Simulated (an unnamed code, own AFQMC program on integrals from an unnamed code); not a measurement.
# CH2Si (singlet): quantum Monte Carlo beside coupled cluster at scale of all distances = 1.983, cc-pVDZ

How near does AFQMC come to the top of the ladder for CH2Si (singlet)?

Computed with the unnamed code, Gaussian basis, and an in-house AFQMC program on its integrals; all values are calculated. Level: cc-pVDZ, frozen cores.

To be run: PBE (unrestricted); r2SCAN (unrestricted); PBE0 (unrestricted); B3LYP (unrestricted); wB97M-V (unrestricted); B2PLYP (unrestricted); CCSD(T) on RHF; CCSDT(Q) on RHF; Phaseless AFQMC, CISD trial on RHF; Phaseless AFQMC, single-determinant trial on RHF; UHF; CCSD(T) on UHF; CCSDT(Q) on UHF; Phaseless AFQMC, CISD trial on UHF; Phaseless AFQMC, single-determinant trial on UHF.

8 further runs of the same task are left out: 8 that didn't finish.

### Step 1. The geometry

The geometry derives from a PBE0/def2-TZVP stationary point (not a proven minimum). All distances are scaled together.

4 atoms, charge 0, spin multiplicity 1.

Atoms are counted from 1 here; the program's logs count them from 0.

No contacts short enough for the rule that draws bonds.

### Step 2. PBE (unrestricted)

Input file in.yaml:

```yaml
crystal:
  periodic: [false, false, false]
  atoms:
    - {symbol: Si, position_ang: [0.000000, 0.000000, 0.931334]}
    - {symbol: C, position_ang: [0.000000, 0.000000, -2.587597]}
    - {symbol: H, position_ang: [0.000000, 2.520948, 2.441547]}
    - {symbol: H, position_ang: [0.000000, -2.520948, 2.441547]}
basis:
  gaussian: {orbitals: cc-pVDZ}
magnetization: {spin_polarized: true, initial_magnetization: 0}
hamiltonian: {xc: {name: PBE}}
output: {orbitals: {seedname: orbitals}}
```

Command:

```bash
> dft run in.yaml --threads 1 --pin off --events-out ev --progress --plain --max-ram 1382MiB
```

The log of the run:

```text
Functional definition: PBE
  name "PBE"
  cite "Perdew, Burke & Ernzerhof, Phys. Rev. Lett. 77, 3865 (1996) doi:10.1103/PhysRevLett.77.3865"
  parent pbe
  parameter kappa = 0.804
  parameter beta = 0.06672455060314922
  exchange = pbe_x(kappa = kappa, mu = beta*pi^2/3)
  correlation = pbe_c(beta = beta)
534 factors; their error is unknown
mean field evaluation 1: about -8917.8070 eV, gradient 1.9e1 eV
mean field evaluation 2: about -8865.7173 eV, gradient 6.8e1 eV
mean field evaluation 4: about -8838.3857 eV, gradient 8.6e1 eV
mean field evaluation 8: about -8924.4673 eV, gradient 7.9e-1 eV
mean field evaluation 16: about -8924.7707 eV, gradient 2.7e0 eV
mean field evaluation 32: about -8926.3561 eV, gradient 3.3e-2 eV
mean field evaluation 64: about -8926.2880 eV, gradient 1.8e-1 eV
mean field evaluation 96: about -8926.2890 eV, gradient 1.1e-3 eV
mean field evaluation 128: about -8926.3501 eV, gradient 3.6e-1 eV
mean field evaluation 160: about -8925.7393 eV, gradient 5.5e-3 eV
mean field evaluation 192: about -8926.2990 eV, gradient 1.6e-1 eV
mean field evaluation 224: about -8926.4127 eV, gradient 8.7e-3 eV
mean field evaluation 256: about -8926.1899 eV, gradient 1.1e0 eV
mean field evaluation 288: about -8923.8204 eV, gradient 1.0e1 eV
mean field evaluation 320: about -8925.3926 eV, gradient 3.1e0 eV
mean field evaluation 352: about -8926.1527 eV, gradient 1.9e0 eV
mean field evaluation 384: about -8926.2891 eV, gradient 7.7e-2 eV
mean field -8926.41269968 eV, -328.0396161733 hartree, gradient 2.7e-6 eV, S^2 2.510327; 20 other end points of the search recorded, 0 dependent functions left out
reference -8926.41274023 eV, -328.0396176638 hartree; 11, 11 occupied and 31, 31 virtual orbitals, 534 factors
Total energy: -8926.41274023 eV, -328.0396176638 hartree
```

Run time: 19 s. Hardware: 1 thread of Arm Neoverse V2, shared host.

From the report: ⟨S²⟩ of the determinant 2.510 (pure singlet: 0.00). The determinant is far from a pure spin state, so its energy mixes those of several spin states (harmless only where they are near-degenerate, as at dissociation).

### Step 3. r2SCAN (unrestricted)

in.yaml, as its differences from that of step 2:

```diff
@@ -10,3 +10,2 @@
 magnetization: {spin_polarized: true, initial_magnetization: 0}
-hamiltonian: {xc: {name: PBE}}
-output: {orbitals: {seedname: orbitals}}
+hamiltonian: {xc: {name: r2SCAN}}
```

Same command.

The log of the run (excerpt; [...] marks lines left out):

```text
Functional definition: r2SCAN
  name "r2SCAN"
  cite "Furness, Kaplan, Ning, Perdew & Sun, J. Phys. Chem. Lett. 11, 8208 (2020) doi:10.1021/acs.jpclett.0c02405"
  cite "Furness, Kaplan, Ning, Perdew & Sun, J. Phys. Chem. Lett. 11, 9248 (2020) doi:10.1021/acs.jpclett.0c03077"
  parent r2scan
[...]
534 factors; their error is unknown
[...]
mean field -8930.59924817 eV, -328.1934689926 hartree, gradient 7.9e-7 eV, S^2 2.550008; 29 other end points of the search recorded, 0 dependent functions left out
reference -8930.59926045 eV, -328.1934694438 hartree; 11, 11 occupied and 31, 31 virtual orbitals, 534 factors
Total energy: -8930.59926045 eV, -328.1934694438 hartree
```

Wall time 1.7 min (1 thread of Arm Neoverse V2, shared host).

From the report: ⟨S²⟩ of the determinant 2.550 (pure singlet: 0.00). The determinant is far from a pure spin state, so its energy mixes those of several spin states (harmless only where they are near-degenerate, as at dissociation).

### Step 4. PBE0 (unrestricted)

in.yaml, as its differences from that of step 3:

```diff
@@ -10,2 +10,3 @@
 magnetization: {spin_polarized: true, initial_magnetization: 0}
-hamiltonian: {xc: {name: r2SCAN}}
+hamiltonian: {xc: {name: PBE0}}
+output: {orbitals: {seedname: orbitals}}
```

Same command.

The log of the run (excerpt; [...] marks lines left out):

```text
Functional definition: PBE0
  name "PBE0"
  cite "Adamo & Barone, J. Chem. Phys. 110, 6158 (1999) doi:10.1063/1.478522"
  cite "Perdew, Burke & Ernzerhof, Phys. Rev. Lett. 77, 3865 (1996) doi:10.1103/PhysRevLett.77.3865"
  parent pbe
[...]
406 factors; integrals over basis functions are off by at most 4.2e-4 eV
[...]
mean field -8927.15411081 eV, -328.0668625300 hartree, gradient 3.5e-6 eV, S^2 2.700593; 22 other end points of the search recorded, 0 dependent functions left out
reference -8927.15414209 eV, -328.0668636793 hartree; 11, 11 occupied and 31, 31 virtual orbitals, 406 factors
Total energy: -8927.15414209 eV, -328.0668636793 hartree
```

Wall time 24 s (1 thread of Arm Neoverse V2, shared host).

From the report: ⟨S²⟩ of the determinant 2.701 (pure singlet: 0.00). The determinant is far from a pure spin state, so its energy mixes those of several spin states (harmless only where they are near-degenerate, as at dissociation).

### Step 5. B3LYP (unrestricted)

in.yaml, as its differences from that of step 4:

```diff
@@ -10,3 +10,2 @@
 magnetization: {spin_polarized: true, initial_magnetization: 0}
-hamiltonian: {xc: {name: PBE0}}
-output: {orbitals: {seedname: orbitals}}
+hamiltonian: {xc: {name: B3LYP}}
```

Same command.

The log of the run (excerpt; [...] marks lines left out):

```text
Functional definition: B3LYP
  name "B3LYP"
  cite "Stephens, Devlin, Chabalowski & Frisch, J. Phys. Chem. 98, 11623 (1994) doi:10.1021/j100096a001"
  cite "Becke, Phys. Rev. A 38, 3098 (1988) doi:10.1103/PhysRevA.38.3098"
  cite "Lee, Yang & Parr, Phys. Rev. B 37, 785 (1988) doi:10.1103/PhysRevB.37.785"
  cite "Vosko, Wilk & Nusair, Can. J. Phys. 58, 1200 (1980) doi:10.1139/p80-159"
[...]
406 factors; integrals over basis functions are off by at most 4.2e-4 eV
[...]
mean field -8932.69481176 eV, -328.2704795341 hartree, gradient 1.3e-6 eV, S^2 2.426507; 23 other end points of the search recorded, 0 dependent functions left out
reference -8932.69508100 eV, -328.2704894286 hartree; 11, 11 occupied and 31, 31 virtual orbitals, 406 factors
Total energy: -8932.69508100 eV, -328.2704894286 hartree
```

Wall time 19 s (1 thread of Arm Neoverse V2, shared host).

From the report: ⟨S²⟩ of the determinant 2.427 (pure singlet: 0.00). The determinant is far from a pure spin state, so its energy mixes those of several spin states (harmless only where they are near-degenerate, as at dissociation).

### Step 6. wB97M-V (unrestricted)

in.yaml, as its differences from that of step 5:

```diff
@@ -10,2 +10,3 @@
 magnetization: {spin_polarized: true, initial_magnetization: 0}
-hamiltonian: {xc: {name: B3LYP}}
+hamiltonian: {xc: {name: wB97M-V}}
+output: {orbitals: {seedname: orbitals}}
```

Launched as before.

The log of the run (excerpt; [...] marks lines left out):

```text
Functional definition: wB97M-V
  name "wB97M-V"
  cite "Mardirossian & Head-Gordon, J. Chem. Phys. 144, 214110 (2016) doi:10.1063/1.4952647"
  cite "Becke, J. Chem. Phys. 107, 8554 (1997) doi:10.1063/1.475007"
  cite "Vydrov & Van Voorhis, J. Chem. Phys. 133, 244103 (2010) doi:10.1063/1.3521275"
  # Of w^i u^j: cxij and so on, Table III.
[...]
  gx(w, u) = 1 - cx + cx01*u + cx10*w
  gss(w, u) = css00 + css04*u^4 + css10*w + css20*w^2 + css43*w^4*u^3
  gos(w, u) = cos00 + cos10*w + (cos20 + cos21*u)*w^2 + (cos60 + cos61*u)*w^6
[...]
      + integral(e_c_pw_mod_opposite_spin*gos(b97_w_opposite, b97_u_opposite)) + vv10(b, c)
406 factors; integrals over basis functions are off by at most 4.2e-4 eV
142 factors; integrals over basis functions are off by at most 5.1e-5 eV
[...]
mean field -8930.53394788 eV, -328.1910692511 hartree, gradient 5.9e-7 eV, S^2 2.647038; 15 other end points of the search recorded, 0 dependent functions left out
reference -8930.53398598 eV, -328.1910706514 hartree; 11, 11 occupied and 31, 31 virtual orbitals, 406 factors
Total energy: -8930.53398598 eV, -328.1910706514 hartree
```

It took 1.8 min on 1 thread of Arm Neoverse V2, shared host.

From the report: ⟨S²⟩ of the determinant 2.647 (pure singlet: 0.00). The determinant is far from a pure spin state, so its energy mixes those of several spin states (harmless only where they are near-degenerate, as at dissociation).

### Step 7. B2PLYP (unrestricted)

in.yaml, as its differences from that of step 6:

```diff
@@ -10,3 +10,3 @@
 magnetization: {spin_polarized: true, initial_magnetization: 0}
-hamiltonian: {xc: {name: wB97M-V}}
-output: {orbitals: {seedname: orbitals}}
+hamiltonian: {xc: {name: B2PLYP}}
+correlation: {electrons: outside_noble_gas}
```

Launched as before.

The log of the run (excerpt; [...] marks lines left out):

```text
Functional definition: B2PLYP
  name "B2PLYP"
  cite "Grimme, J. Chem. Phys. 124, 034108 (2006) doi:10.1063/1.2148954"
  cite "Becke, Phys. Rev. A 38, 3098 (1988) doi:10.1103/PhysRevA.38.3098"
  cite "Lee, Yang & Parr, Phys. Rev. B 37, 785 (1988) doi:10.1103/PhysRevB.37.785"
[...]
406 factors; integrals over basis functions are off by at most 4.2e-4 eV
[...]
mean field -8926.44744307 eV, -328.0408929695 hartree, gradient 2.3e-6 eV, S^2 2.774776; 16 other end points of the search recorded, 0 dependent functions left out
6 core orbitals not correlated: weight in the atoms' cores, before any rotation towards them, 1.000 or more for the frozen orbitals, at most 0.000 for the correlated occupied ones
reference -8926.44761346 eV, -328.0408992312 hartree; 5, 5 occupied and 31, 31 virtual orbitals, 406 factors
second order -3.59106415 eV of doubles, -0.00000000 eV of singles
Total energy: -8927.41720078 eV, -328.0765309081 hartree
```

It took 44 s on 1 thread of Arm Neoverse V2, shared host.

From the report: ⟨S²⟩ of the determinant 2.775 (pure singlet: 0.00). The determinant is far from a pure spin state, so its energy mixes those of several spin states (harmless only where they are near-degenerate, as at dissociation).

### Step 8. CCSD(T) on RHF

in.yaml, as its differences from that of step 7:

```diff
@@ -9,4 +9,3 @@
   gaussian: {orbitals: cc-pVDZ}
-magnetization: {spin_polarized: true, initial_magnetization: 0}
-hamiltonian: {xc: {name: B2PLYP}}
-correlation: {electrons: outside_noble_gas}
+magnetization: {spin_polarized: false}
+correlation: {method: ccsd_t, electrons: outside_noble_gas, hamiltonian_folder: ham}
```

Same command.

The log of the run (excerpt; [...] marks lines left out):

```text
Functional definition: HF
  name "HF"
  cite "Fock, Z. Phys. 61, 126 (1930) doi:10.1007/BF01340294"
  parent pbe
[...]
406 factors; integrals over basis functions are off by at most 4.2e-4 eV
[...]
mean field -8907.11292312 eV, -327.3303624667 hartree, gradient 1.9e-6 eV, S^2 0.000000; 14 other end points of the search recorded, 0 dependent functions left out; unrestricted orbitals would lower it
[...]
determinant -8907.11292312 eV, -327.3303624667 hartree, with singles and doubles -8914.88258911 eV, -327.6158924252 hartree
determinant -8907.07014648 eV, -327.3287904540 hartree, with singles and doubles -8915.02078994 eV, -327.6209712120 hartree
determinant -8907.03258657 eV, -327.3274101527 hartree, with singles and doubles -8914.97994263 eV, -327.6194701013 hartree
determinant -8907.11292312 eV, -327.3303624667 hartree, with singles and doubles -8915.04112134 eV, -327.6217183772 hartree
determinant -8907.07014648 eV, -327.3287904540 hartree, with singles and doubles -8915.18698067 eV, -327.6270786087 hartree
determinant -8907.03258657 eV, -327.3274101527 hartree, with singles and doubles -8915.15769689 eV, -327.6260024499 hartree
unrestricted determinant -8912.79628857 eV, -327.5392222946 hartree, S^2 2.9135
6 core orbitals not correlated: weight in the atoms' cores, before any rotation towards them, 1.000 or more for the frozen orbitals, at most 0.000 for the correlated occupied ones
reference -8907.07014648 eV, -327.3287904540 hartree; 5, 5 occupied and 31, 31 virtual orbitals, 406 factors
second order -5.15668062 eV of doubles, -0.00000000 eV of singles
cycle   1  -8.11683479 eV  change   -6.0e-7 eV  update   5.3e-6
[...]
cycle   4  -8.11684109 eV  change   -8.3e-8 eV  update   3.2e-6
perturbative correction -0.52808109 eV, -0.0194066221 hartree
WARN: in the space of 8 natural orbitals, full CI finds another state of this spin 0.932 eV below this run's state, or below the method's energy where it doesn't find this run's state
Total energy: -8915.71506866 eV, -327.6464854845 hartree
```

It took 6.5 s on 1 thread of Arm Neoverse V2, shared host.

From the report: correlation -8.6449 eV; T1 0.063; largest double amplitude 0.33. The report marks this result as in doubt.

This run also writes the integrals to the folder ham.

### Step 9. CCSDT(Q) on RHF

in.yaml, as its differences from that of step 8:

```diff
@@ -10,2 +10,2 @@
 magnetization: {spin_polarized: false}
-correlation: {method: ccsd_t, electrons: outside_noble_gas, hamiltonian_folder: ham}
+correlation: {method: ccsdt_q, electrons: outside_noble_gas}
```

The command is unchanged.

The log of the run:

```text
Functional definition: HF
  name "HF"
  cite "Fock, Z. Phys. 61, 126 (1930) doi:10.1007/BF01340294"
  parent pbe
  exchange = exact_x
  correlation = 0
738 factors; integrals over basis functions are off by at most 1.1e-7 eV
mean field evaluation 1: about -8901.2845 eV, gradient 2.3e1 eV
mean field evaluation 2: about -8901.2863 eV, gradient 2.3e1 eV
mean field evaluation 4: about -8906.3580 eV, gradient 8.3e0 eV
mean field evaluation 8: about -8907.1119 eV, gradient 2.3e-1 eV
mean field evaluation 16: about -8906.9475 eV, gradient 3.4e0 eV
mean field evaluation 32: about -8901.0559 eV, gradient 1.1e1 eV
mean field evaluation 64: about -8907.0702 eV, gradient 2.6e-4 eV
mean field evaluation 96: about -8907.0698 eV, gradient 6.4e-1 eV
mean field evaluation 128: about -8907.1088 eV, gradient 7.5e-1 eV
mean field evaluation 160: about -8900.8571 eV, gradient 7.2e0 eV
mean field evaluation 192: about -8906.6120 eV, gradient 5.8e0 eV
mean field evaluation 224: about -8903.5339 eV, gradient 4.1e0 eV
mean field evaluation 256: about -8903.2263 eV, gradient 2.9e-4 eV
mean field evaluation 288: about -8901.6123 eV, gradient 1.7e-2 eV
mean field evaluation 320: about -8885.1885 eV, gradient 3.4e1 eV
mean field evaluation 352: about -8902.8326 eV, gradient 4.0e-4 eV
mean field evaluation 384: about -8902.9449 eV, gradient 2.3e-3 eV
mean field evaluation 416: about -8901.9441 eV, gradient 8.4e-2 eV
mean field evaluation 448: about -8902.0938 eV, gradient 2.1e-3 eV
mean field evaluation 480: about -8903.0916 eV, gradient 3.1e0 eV
mean field evaluation 512: about -8898.9420 eV, gradient 2.0e1 eV
mean field evaluation 544: about -8902.0969 eV, gradient 2.7e-1 eV
mean field evaluation 576: about -8901.5780 eV, gradient 1.6e-1 eV
mean field evaluation 608: about -8891.1968 eV, gradient 1.1e1 eV
mean field evaluation 640: about -8907.0701 eV, gradient 2.6e-2 eV
mean field evaluation 672: about -8902.8326 eV, gradient 1.3e-3 eV
mean field evaluation 704: about -8901.5785 eV, gradient 1.3e-1 eV
mean field -8907.11292111 eV, -327.3303623928 hartree, gradient 2.6e-6 eV, S^2 0.000000; 14 other end points of the search recorded, 0 dependent functions left out; unrestricted orbitals would lower it
[... 17 lines left out ...]
determinant -8907.11292111 eV, -327.3303623928 hartree, with singles and doubles -8914.88262533 eV, -327.6158937565 hartree
determinant -8907.07016040 eV, -327.3287909658 hartree, with singles and doubles -8915.02085394 eV, -327.6209735643 hartree
determinant -8907.03259969 eV, -327.3274106351 hartree, with singles and doubles -8914.98001001 eV, -327.6194725773 hartree
determinant -8907.11292111 eV, -327.3303623928 hartree, with singles and doubles -8915.04116521 eV, -327.6217199895 hartree
determinant -8907.07016040 eV, -327.3287909658 hartree, with singles and doubles -8915.18704140 eV, -327.6270808407 hartree
determinant -8907.03259969 eV, -327.3274106351 hartree, with singles and doubles -8915.15775981 eV, -327.6260047620 hartree
unrestricted determinant -8912.79633399 eV, -327.5392239638 hartree, S^2 2.9135
6 core orbitals not correlated: weight in the atoms' cores, before any rotation towards them, 1.000 or more for the frozen orbitals, at most 0.000 for the correlated occupied ones
[... 1 line left out ...]
second order -5.15681096 eV of doubles, -0.00000000 eV of singles
[... 340 lines left out ...]
the amplitudes didn't converge, or were refused; trying again from the screening CCSD amplitudes
[... 338 lines left out ...]
Error: not converged in 300 cycles: update norm 2.946e-3, energy change -7.280e-3 eV, smallest ratio of the change in the update to the step in singles and doubles: 2.9e-3
```

Run time: 84 s. Hardware: 1 thread of Arm Neoverse V2, shared host.

The run did not converge; it gives no energy for the table.

### Step 10. Phaseless AFQMC, CISD trial on RHF

It reads the integrals that the CCSD(T) run on this determinant wrote.

Command:

```bash
> afqmc ham --method phaseless --trial cisd --walkers 60 --populations 1 --least-time 40 --time-step 0.005 --steps-per-block 50 --equilibration-blocks 40 --max-blocks 300 --target-error 0.00076 --factor-cut 1e-05 --seed 5143 --release-times 0.24,0.51,0.99,1.62,2.4 --release-step 0.03 --release-every 4 --taylor-order 6
```

The log of the run:

```text
orbitals 36  electrons 5 5  factors 213 of 406
reference energy -327.32879045 Eh
CCSD correlation -0.29828713 Eh in 33 cycles, weight of the determinant in the CISD state 0.5343
energy of the start -327.627078 Eh
 block  time / (1/Eh)  mean weight  energy / Eh
     1     0.250  0.9997  -327.618354
     2     0.500  0.9998  -327.615577
     3     0.750  0.9983  -327.615115
     4     1.000  0.9996  -327.614404
     5     1.250  0.9996  -327.620007
     6     1.500  1.0015  -327.621293
     7     1.750  0.9996  -327.621137
     8     2.000  1.0016  -327.617815
     9     2.250  1.0009  -327.619712
    10     2.500  0.9995  -327.621320
    17     4.250  0.9995  -327.628714
    25     6.250  1.0005  -327.634300
    33     8.250  1.0000  -327.634964
    41    10.250  1.0003  -327.629658
    49    12.250  1.0011  -327.618601
    57    14.250  1.0004  -327.628845
    65    16.250  1.0018  -327.628181
    73    18.250  0.9999  -327.611274
    81    20.250  0.9989  -327.625197
    89    22.250  1.0028  -327.630146
    97    24.250  1.0028  -327.649918
   105    26.250  1.0017  -327.642646
   113    28.250  1.0003  -327.638448
   121    30.250  1.0044  -327.635360
   129    32.250  1.0036  -327.618259
   137    34.250  0.9996  -327.625323
   145    36.250  1.0008  -327.641174
   153    38.250  1.0001  -327.643474
   161    40.250  0.9989  -327.647275
   169    42.250  1.0039  -327.631452
   177    44.250  0.9992  -327.638080
   185    46.250  0.9941  -327.680785
   193    48.250  1.0003  -327.633749
   201    50.250  1.0012  -327.619795
   209    52.250  1.0048  -327.596681
   217    54.250  0.9995  -327.623023
   225    56.250  0.9924  -327.630129
   233    58.250  0.9998  -327.648973
   241    60.250  1.0008  -327.627017
   249    62.250  1.0022  -327.619704
   257    64.250  1.0010  -327.623957
   265    66.250  1.0019  -327.638695
   273    68.250  1.0029  -327.635795
   281    70.250  1.0009  -327.649295
   289    72.250  1.0000  -327.644782
   297    74.250  0.9980  -327.631158
   305    76.250  1.0020  -327.618710
   313    78.250  1.0009  -327.597894
   321    80.250  1.0012  -327.626396
   329    82.250  1.0014  -327.600069
   337    84.250  0.9983  -327.639053
blocks merged  error / Eh  count
     1  0.001029  300
     2  0.001242  150
     4  0.001527  75
     8  0.001771  37
    16  0.002024  18
    32  0.001797  9
released: time / (1/Eh)  energy / Eh  error  mean overlap
  0.24  -327.627301  0.002560  0.9943
  0.51  -327.632014  0.002876  0.9644
  0.99  -327.637556  0.003835  0.9720
  1.62  -327.651038  0.005068  0.9284
  2.40  -327.635619  0.007859  1.0262
energy -327.627975 +/- 0.002024 Eh
```

Energy -8915.2114 ± 0.0551 eV. Caveats: constraint bias not in the error; error above the target; lower state.

(Continued in part 2 of 2.)
